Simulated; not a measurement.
# AlCO (quartet): correlated methods under varied settings, part 2 of 2

Gaussian basis; the settings change from run to run.

### 7 CCSD(T) on UHF/6-31G*

Input file in.yaml:

```yaml
crystal:
  periodic: [false, false, false]
  atoms:
    - {symbol: C, position_ang: [0.000000, 0.000000, 1.794300]}
    - {symbol: Al, position_ang: [0.000000, 0.000000, -0.098300]}
    - {symbol: O, position_ang: [0.000000, 0.000000, -1.696000]}
basis:
  gaussian: {orbitals: "6-31G*"}
magnetization: {spin_polarized: true, initial_magnetization: 3}
correlation: {method: ccsd_t, electrons: outside_noble_gas}
accuracy: high
```

Command:

```
$ dft run in.yaml --threads 1 --pin off --events-out ev --progress --plain --max-ram 2393MiB
```

Log:

```text
Functional definition: HF
  name "HF"
  cite "Fock, Z. Phys. 61, 126 (1930) doi:10.1007/BF01340294"
  parent pbe
  exchange = exact_x
  correlation = 0
873 factors; integrals over basis functions are off by at most 3.4e-9 eV
mean field evaluation 1: about -9638.6673 eV, gradient 3.5e1 eV
mean field evaluation 2: about -9638.7039 eV, gradient 3.5e1 eV
mean field evaluation 4: about -9645.1411 eV, gradient 4.8e0 eV
mean field evaluation 8: about -9645.6306 eV, gradient 6.1e-1 eV
mean field evaluation 16: about -9645.6528 eV, gradient 1.0e-7 eV
mean field evaluation 32: about -9641.0251 eV, gradient 2.3e1 eV
mean field evaluation 64: about -9643.2011 eV, gradient 2.1e-1 eV
mean field evaluation 96: about -9645.6449 eV, gradient 3.3e-1 eV
mean field evaluation 128: about -9644.2639 eV, gradient 1.0e-4 eV
mean field evaluation 160: about -9643.4996 eV, gradient 1.8e0 eV
mean field evaluation 192: about -9645.6509 eV, gradient 1.8e-1 eV
mean field evaluation 224: about -9644.2626 eV, gradient 8.0e-2 eV
mean field evaluation 256: about -9643.2093 eV, gradient 6.4e-2 eV
mean field evaluation 288: about -9642.0021 eV, gradient 2.5e-2 eV
mean field evaluation 320: about -9641.9615 eV, gradient 5.9e-1 eV
mean field evaluation 352: about -9642.0215 eV, gradient 5.3e-1 eV
mean field evaluation 384: about -9637.3665 eV, gradient 5.8e-3 eV
mean field evaluation 416: about -9640.6327 eV, gradient 1.8e0 eV
mean field evaluation 448: about -9641.0119 eV, gradient 1.5e1 eV
mean field evaluation 480: about -9644.2326 eV, gradient 6.3e-3 eV
mean field evaluation 512: about -9643.5423 eV, gradient 8.4e-2 eV
mean field evaluation 544: about -9643.2088 eV, gradient 1.2e-1 eV
mean field evaluation 576: about -9643.0699 eV, gradient 3.3e0 eV
mean field evaluation 608: about -9642.0303 eV, gradient 4.2e-4 eV
mean field evaluation 640: about -9641.9552 eV, gradient 7.3e-1 eV
mean field evaluation 672: about -9641.9480 eV, gradient 6.5e-2 eV
mean field evaluation 704: about -9642.0436 eV, gradient 1.5e-3 eV
mean field evaluation 736: about -9641.9876 eV, gradient 6.5e-1 eV
mean field evaluation 768: about -9641.8056 eV, gradient 2.6e-2 eV
mean field evaluation 800: about -9640.6094 eV, gradient 2.9e-3 eV
mean field evaluation 832: about -9638.8969 eV, gradient 1.3e1 eV
mean field evaluation 864: about -9645.5637 eV, gradient 1.6e0 eV
mean field evaluation 896: about -9635.0692 eV, gradient 8.6e0 eV
mean field evaluation 928: about -9645.1825 eV, gradient 1.6e0 eV
mean field evaluation 960: about -9642.0245 eV, gradient 4.3e-1 eV
mean field evaluation 992: about -9643.3080 eV, gradient 3.4e0 eV
mean field evaluation 1024: about -9643.2093 eV, gradient 7.8e-4 eV
mean field evaluation 1056: about -9642.4765 eV, gradient 2.8e0 eV
mean field evaluation 1088: about -9643.2093 eV, gradient 1.4e-2 eV
mean field evaluation 1120: about -9641.8109 eV, gradient 3.1e-1 eV
mean field evaluation 1152: about -9642.0303 eV, gradient 8.7e-3 eV
mean field evaluation 1184: about -9641.9772 eV, gradient 3.2e-2 eV
mean field evaluation 1216: about -9641.9482 eV, gradient 8.7e-3 eV
mean field evaluation 1248: about -9641.2894 eV, gradient 7.0e0 eV
mean field evaluation 1280: about -9635.9550 eV, gradient 1.9e1 eV
mean field evaluation 1312: about -9644.2565 eV, gradient 1.9e-1 eV
mean field evaluation 1344: about -9643.2093 eV, gradient 3.7e-3 eV
mean field evaluation 1376: about -9643.9293 eV, gradient 1.3e0 eV
mean field evaluation 1408: about -9644.1794 eV, gradient 6.7e-1 eV
mean field evaluation 1440: about -9643.2718 eV, gradient 4.2e0 eV
mean field evaluation 1472: about -9641.6918 eV, gradient 9.2e0 eV
mean field evaluation 1504: about -9638.1212 eV, gradient 2.1e1 eV
mean field -9645.65283666 eV, -354.4712036889 hartree, gradient 3.4e-8 eV, S^2 3.761985; 12 other end points of the search recorded, 0 dependent functions left out
determinant -9645.65283666 eV, -354.4712036889 hartree, with singles and doubles -9654.25700180 eV, -354.7874009259 hartree
determinant -9644.26393659 eV, -354.4201625527 hartree, with singles and doubles -9652.33975404 eV, -354.7169433702 hartree
determinant -9644.23256327 eV, -354.4190096045 hartree, with singles and doubles -9652.35621227 eV, -354.7175481988 hartree
determinant -9643.54254171 eV, -354.3936517801 hartree, with singles and doubles -9650.71206278 eV, -354.6571268196 hartree
determinant -9643.20933387 eV, -354.3814066175 hartree, with singles and doubles -9650.98851316 eV, -354.6672861836 hartree
7 core orbitals not correlated: weight in the atoms' cores, before any rotation towards them, 1.000 or more for the frozen orbitals, at most 0.000 for the correlated occupied ones
reference -9645.65283666 eV, -354.4712036889 hartree; 8, 5 occupied and 34, 37 virtual orbitals, 873 factors
second order -8.34020069 eV of doubles, -0.00000000 eV of singles
cycle   1  -8.60706348 eV  change   -2.9e-3 eV  update   3.6e-3
cycle   2  -8.60557618 eV  change    1.5e-3 eV  update   2.8e-3
cycle   3  -8.60711680 eV  change   -1.5e-3 eV  update   1.4e-3
cycle   4  -8.60951315 eV  change   -2.4e-3 eV  update   6.8e-4
cycle   5  -8.61005713 eV  change   -5.4e-4 eV  update   3.2e-4
cycle   6  -8.60971368 eV  change    3.4e-4 eV  update   1.4e-4
cycle   7  -8.60964624 eV  change    6.7e-5 eV  update   7.9e-5
cycle   8  -8.60959440 eV  change    5.2e-5 eV  update   3.1e-5
cycle   9  -8.60958852 eV  change    5.9e-6 eV  update   1.4e-5
cycle  10  -8.60958106 eV  change    7.5e-6 eV  update   4.2e-6
cycle  11  -8.60958483 eV  change   -3.8e-6 eV  update   2.5e-6
cycle  12  -8.60958479 eV  change    3.8e-8 eV  update   1.4e-6
cycle  13  -8.60958469 eV  change    9.8e-8 eV  update   5.5e-7
cycle  14  -8.60958520 eV  change   -5.0e-7 eV  update   2.6e-7
cycle  15  -8.60958525 eV  change   -5.2e-8 eV  update   1.4e-7
cycle  16  -8.60958517 eV  change    8.0e-8 eV  update   8.0e-8
cycle  17  -8.60958514 eV  change    2.7e-8 eV  update   4.7e-8
cycle  18  -8.60958464 eV  change    5.0e-7 eV  update   9.8e-8
cycle  19  -8.60958469 eV  change   -4.7e-8 eV  update   5.0e-8
cycle  20  -8.60958463 eV  change    6.0e-8 eV  update   2.5e-8
cycle  21  -8.60958462 eV  change    1.1e-8 eV  update   1.6e-8
cycle  22  -8.60958461 eV  change    6.5e-9 eV  update   7.5e-9
cycle  23  -8.60958461 eV  change   5.1e-10 eV  update   3.7e-9
cycle  24  -8.60958461 eV  change   1.4e-10 eV  update   1.9e-9
cycle  25  -8.60958461 eV  change   9.2e-10 eV  update  8.5e-10
perturbative correction -0.35310509 eV, -0.0129763728 hartree
Total energy: -9654.61552636 eV, -354.8005764602 hartree
```

It took 46 s on 1 thread of Intel Xeon at 2.50GHz, shared host.

From the report: ⟨S²⟩ of the determinant 3.762 (pure quartet: 3.75); correlation -8.9627 eV; T1 0.038; largest double amplitude 0.05.

### 8 CASSCF(7,5)/cc-pVDZ

Input file in.yaml:

```yaml
crystal:
  periodic: [false, false, false]
  atoms:
    - {symbol: C, position_ang: [0.000000, 0.000000, 1.794300]}
    - {symbol: Al, position_ang: [0.000000, 0.000000, -0.098300]}
    - {symbol: O, position_ang: [0.000000, 0.000000, -1.696000]}
basis:
  gaussian: {orbitals: cc-pVDZ}
magnetization: {spin_polarized: false, initial_magnetization: 3}
correlation: {active_space: {window: {electrons: 7, orbitals: 5}, states: [{multiplicity: 4, weights: [0.5, 1, 0.5, 1]}], root: 1}}
```

Same command.

Log:

```text
Functional definition: HF
  name "HF"
  cite "Fock, Z. Phys. 61, 126 (1930) doi:10.1007/BF01340294"
  parent pbe
  exchange = exact_x
  correlation = 0
801 factors; integrals over basis functions are off by at most 1.6e-7 eV
mean field evaluation 1: about -9638.1663 eV, gradient 5.0e1 eV
mean field evaluation 2: about -9638.1708 eV, gradient 5.0e1 eV
mean field evaluation 4: about -9641.4452 eV, gradient 3.1e1 eV
mean field evaluation 8: about -9646.0324 eV, gradient 8.0e-1 eV
mean field evaluation 16: about -9638.7333 eV, gradient 3.0e1 eV
mean field evaluation 32: about -9644.6242 eV, gradient 8.0e-5 eV
mean field evaluation 64: about -9538.6194 eV, gradient 1.4e2 eV
mean field -9646.03867134 eV, -354.4853828519 hartree, gradient 1.1e-6 eV, S^2 3.750000; 3 other end points of the search recorded, 0 dependent functions left out
reference -9646.03867134 eV, -354.4853828519 hartree; 15, 12 occupied and 31, 34 virtual orbitals, 801 factors
state -9644.51572604 eV, -354.4294156444 hartree
state -9644.51053415 eV, -354.4292248460 hartree
state -9643.33915451 eV, -354.3861774382 hartree
state -9643.06880808 eV, -354.3762423901 hartree
an earlier search ended where averaged states of different weights were degenerate, so these states were given the mean of their weights and the orbitals were optimised with it; in the result, neighbours among these states lie up to 5.2e-3 eV apart
Total energy: -9644.51053415 eV, -354.4292248460 hartree
```

Wall time 14 s (1 thread of Intel Xeon at 2.50GHz, shared host).

From the report: 10 determinants; active occupations (of the averaged states) 1.64, 1.50, 1.44, 1.39, 1.03.

### 9 NEVPT4(SD)(5,7)/STO-3G

Input file in.yaml:

```yaml
crystal:
  periodic: [false, false, false]
  atoms:
    - {symbol: C, position_ang: [0.000000, 0.000000, 1.794300]}
    - {symbol: Al, position_ang: [0.000000, 0.000000, -0.098300]}
    - {symbol: O, position_ang: [0.000000, 0.000000, -1.696000]}
basis:
  gaussian: {orbitals: STO-3G, fitting: {mean_field: def2-universal-jkfit}}
magnetization: {spin_polarized: false, initial_magnetization: 3}
correlation: {method: fic_nevpt4_sd, electrons: outside_noble_gas, active_space: {window: {electrons: 5, orbitals: 7}}}
```

Launched as before.

Log:

```text
Functional definition: HF
  name "HF"
  cite "Fock, Z. Phys. 61, 126 (1930) doi:10.1007/BF01340294"
  parent pbe
  exchange = exact_x
  correlation = 0
280 factors; integrals over basis functions are off by at most 7.0e-3 eV
mean field evaluation 1: about -9517.5757 eV, gradient 3.4e1 eV
mean field evaluation 2: about -9421.7885 eV, gradient 1.1e2 eV
mean field evaluation 4: about -9523.2065 eV, gradient 1.8e1 eV
mean field evaluation 8: about -9525.0752 eV, gradient 1.2e0 eV
mean field evaluation 16: about -9520.3299 eV, gradient 1.2e0 eV
mean field evaluation 32: about -9517.8327 eV, gradient 8.5e-1 eV
mean field -9525.08774645 eV, -350.0405183458 hartree, gradient 2.7e-6 eV, S^2 3.750000; 2 other end points of the search recorded, 0 dependent functions left out
reference -9525.08774645 eV, -350.0405183458 hartree; 15, 12 occupied and 4, 7 virtual orbitals, 280 factors
state -9526.01543023 eV, -350.0746100958 hartree
state -9526.01543023 eV, -350.0746100958 hartree; corrected -9528.56455442 eV, -350.1682886820 hartree
Total energy: -9528.56455442 eV, -350.1682886820 hartree
```

Run time: 7 s. Hardware: 1 thread of Intel Xeon at 2.50GHz, shared host.

From the report: 245 determinants; active occupations 1.89, 1.01, 1.00, 1.00, 0.10, 0.01, 0.01.

### 10 CCSD(T) on ROHF/6-31G

Input file in.yaml:

```yaml
crystal:
  periodic: [false, false, false]
  atoms:
    - {symbol: C, position_ang: [0.000000, 0.000000, 1.794300]}
    - {symbol: Al, position_ang: [0.000000, 0.000000, -0.098300]}
    - {symbol: O, position_ang: [0.000000, 0.000000, -1.696000]}
basis:
  gaussian: {orbitals: 6-31G}
magnetization: {spin_polarized: false, initial_magnetization: 3}
correlation: {method: ccsd_t, electrons: outside_noble_gas}
accuracy: high
output: {forces: true}
```

The command is unchanged.

Log:

```text
Functional definition: HF
  name "HF"
  cite "Fock, Z. Phys. 61, 126 (1930) doi:10.1007/BF01340294"
  parent pbe
  exchange = exact_x
  correlation = 0
640 factors; integrals over basis functions are off by at most 3.4e-9 eV
mean field evaluation 1: about -9635.3909 eV, gradient 5.1e1 eV
mean field evaluation 2: about -9635.4557 eV, gradient 5.1e1 eV
mean field evaluation 4: about -9639.0185 eV, gradient 3.1e1 eV
mean field evaluation 8: about -9643.9227 eV, gradient 8.4e-1 eV
mean field evaluation 16: about -9643.9815 eV, gradient 1.2e-7 eV
mean field evaluation 32: about -9643.7499 eV, gradient 3.3e0 eV
mean field evaluation 64: about -9639.9731 eV, gradient 1.3e-7 eV
mean field evaluation 96: about -9640.0129 eV, gradient 3.2e-2 eV
mean field evaluation 128: about -9636.6041 eV, gradient 2.1e1 eV
mean field evaluation 160: about -9638.7559 eV, gradient 1.3e0 eV
mean field evaluation 192: about -9640.0119 eV, gradient 6.8e-2 eV
mean field evaluation 224: about -9639.9743 eV, gradient 2.2e-2 eV
mean field evaluation 256: about -9637.4593 eV, gradient 2.1e-1 eV
mean field evaluation 288: about -9639.1774 eV, gradient 8.9e-2 eV
mean field evaluation 320: about -9638.6141 eV, gradient 4.7e-4 eV
mean field evaluation 352: about -9638.7579 eV, gradient 9.4e-1 eV
mean field evaluation 384: about -9636.9442 eV, gradient 2.1e0 eV
mean field evaluation 416: about -9635.4748 eV, gradient 6.3e0 eV
mean field evaluation 448: about -9637.5021 eV, gradient 2.3e1 eV
mean field evaluation 480: about -9639.5335 eV, gradient 1.6e1 eV
mean field evaluation 512: about -9642.4027 eV, gradient 5.9e-3 eV
mean field evaluation 544: about -9641.0100 eV, gradient 5.8e-3 eV
mean field evaluation 576: about -9641.2182 eV, gradient 9.6e0 eV
mean field evaluation 608: about -9640.0074 eV, gradient 5.4e-1 eV
mean field evaluation 640: about -9639.9637 eV, gradient 6.9e-1 eV
mean field evaluation 672: about -9639.8976 eV, gradient 1.7e0 eV
mean field evaluation 704: about -9638.5684 eV, gradient 2.7e0 eV
mean field evaluation 736: about -9638.7872 eV, gradient 1.2e-1 eV
mean field evaluation 768: about -9638.7722 eV, gradient 3.8e-3 eV
mean field evaluation 800: about -9638.3507 eV, gradient 3.5e0 eV
mean field evaluation 832: about -9637.5477 eV, gradient 1.8e-1 eV
mean field evaluation 864: about -9639.8974 eV, gradient 7.5e-1 eV
mean field -9643.98149278 eV, -354.4097829341 hartree, gradient 2.6e-8 eV, S^2 3.750000; 8 other end points of the search recorded, 0 dependent functions left out
mean field evaluation 896: about -9643.9353 eV, gradient 1.2e0 eV
mean field evaluation 928: about -9643.6384 eV, gradient 1.3e0 eV
mean field evaluation 960: about -9642.4764 eV, gradient 6.6e-1 eV
mean field evaluation 992: about -9643.9324 eV, gradient 1.4e0 eV
determinant -9643.98149278 eV, -354.4097829341 hartree, with singles and doubles -9649.89815137 eV, -354.6272161270 hartree
determinant -9642.40271756 eV, -354.3517640149 hartree, with singles and doubles -9647.70292834 eV, -354.5465431685 hartree
determinant -9641.97154443 eV, -354.3359186947 hartree, with singles and doubles -9650.10865907 eV, -354.6349521423 hartree
determinant -9641.01004016 eV, -354.3005840645 hartree, with singles and doubles -9646.55836982 eV, -354.5044814190 hartree
determinant -9640.01293285 eV, -354.2639410468 hartree, with singles and doubles -9645.15867374 eV, -354.4530435366 hartree
determinant -9639.97307581 eV, -354.2624763276 hartree, with singles and doubles -9645.10050213 eV, -354.4509057693 hartree
determinant -9643.98149278 eV, -354.4097829341 hartree, with singles and doubles -9649.90560359 eV, -354.6274899909 hartree
determinant -9641.97154443 eV, -354.3359186947 hartree, with singles and doubles -9649.86838538 eV, -354.6261222469 hartree
7 core orbitals not correlated: weight in the atoms' cores, before any rotation towards them, 1.000 or more for the frozen orbitals, at most 0.000 for the correlated occupied ones
reference -9643.98149278 eV, -354.4097829341 hartree; 8, 5 occupied and 16, 19 virtual orbitals, 640 factors
second order -5.89660359 eV of doubles, -0.02424954 eV of singles
cycle   1  -5.92411315 eV  change   -2.3e-6 eV  update   5.0e-6
cycle   2  -5.92411678 eV  change   -3.6e-6 eV  update   3.2e-6
cycle   3  -5.92411990 eV  change   -3.1e-6 eV  update   2.4e-6
cycle   4  -5.92412026 eV  change   -3.6e-7 eV  update   6.1e-7
cycle   5  -5.92411965 eV  change    6.2e-7 eV  update   4.2e-7
cycle   6  -5.92411960 eV  change    4.1e-8 eV  update   2.1e-7
cycle   7  -5.92411937 eV  change    2.3e-7 eV  update   1.4e-7
cycle   8  -5.92411951 eV  change   -1.3e-7 eV  update   7.1e-8
cycle   9  -5.92411870 eV  change    8.0e-7 eV  update   1.4e-7
cycle  10  -5.92411882 eV  change   -1.2e-7 eV  update   7.9e-8
cycle  11  -5.92411877 eV  change    5.2e-8 eV  update   3.2e-8
cycle  12  -5.92411877 eV  change   -6.3e-9 eV  update   1.9e-8
cycle  13  -5.92411878 eV  change   -7.5e-9 eV  update   9.6e-9
cycle  14  -5.92411879 eV  change   -6.4e-9 eV  update   5.7e-9
cycle  15  -5.92411878 eV  change    1.3e-9 eV  update   2.3e-9
cycle  16  -5.92411878 eV  change   3.4e-10 eV  update  9.9e-10
perturbative correction -0.30681600 eV, -0.0112752801 hartree
the calculation of the forces begins
Total energy: -9650.21242756 eV, -354.6387655640 hartree
Atom 0 at     0.000000     0.000000     1.794300 Å, force    -0.000000    -0.000000     0.768050 eV/Å
Atom 1 at     0.000000     0.000000    -0.098300 Å, force    -0.000000     0.000000     2.792839 eV/Å
Atom 2 at     0.000000     0.000000    -1.696000 Å, force     0.000000    -0.000000    -3.560889 eV/Å
Dipole moment:     0.000000    -0.000000     0.712514 e Å
```

Run time: 17 s. Hardware: 1 thread of Intel Xeon at 2.50GHz, shared host.

From the report: correlation -6.2309 eV; T1 0.043; largest double amplitude 0.06.

### 11 The runs in one table

```csv
level,correlated,functions,energy (eV),time
"MRCISD+Q(13,8)/6-31G",outside noble gas,31,-9649.9377,16 s
CCSD(T) on UHF/def2-mTZVP (beside a point charge),outside noble gas,65,-9657.2754,15 s
CCSD(T) on ROHF/6-31++G**,outside noble gas,61,-9655.0333,39 s
"CASSCF(3,4)/cc-pVDZ (excited root 2 of an average)",,46,-9641.8066,11 s
"CASSCF(7,6)/STO-3G (mean of several states)",,19,-9523.3733,0.98 s
CCSD(T) on UHF/6-31G*,outside noble gas,49,-9654.6155,46 s
"CASSCF(7,5)/cc-pVDZ (excited root 1 of an average)",,46,-9644.5105,14 s
"NEVPT4(SD)(5,7)/STO-3G",outside noble gas,19,-9528.5646,7 s
CCSD(T) on ROHF/6-31G,outside noble gas,31,-9650.2124,17 s
```

### 12 What came out

The summary covers parts 1 to 2.

| quantity | value |
| --- | --- |
| runs | 9 |
| quickest | CASSCF(7,6)/STO-3G (mean of several states), 0.98 s |
| slowest | CCSD(T) on UHF/6-31G*, 46 s |

**Reading.** Total energies in different bases, with other cores or another treatment of relativity can't be set against each other. CCSD(T) on UHF/6-31G* took 46 times as long as CASSCF(7,6)/STO-3G (mean of several states); the jobs differ in more than the method.
